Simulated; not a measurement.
According to r²SCAN+D4 in a plane-wave PAW code, Cd in the hcp (Mg type) structure (P6_3/mmc) relaxes to a = 2.979 Å, c = 5.553 Å. Cd has 12 nearest neighbours from 2.98 Å (anticuboctahedral).

Electronic character: metallic (no gap).

Measured, for comparison: V (Å³/atom) 21.01 [static lattice; 0 K; as given in K. Lejaeghere, V. Van Speybroeck, G. Van Oost et al., Critical reviews in solid state and materials sciences (2013), arXiv:1204.2733] against 21.33. The calculation is for a static lattice.

The cell was relaxed with r²SCAN+D4 under the symmetry of its start. The pairwise dispersion correction was not fitted to metals. Axis ratios of metals converge slowly with the k-mesh, so a and c are less sure than the volume. Scalar-relativistic: spin–orbit coupling is off unless named, which matters more the heavier the elements.

Potentials: the later of the program's two PAW sets.
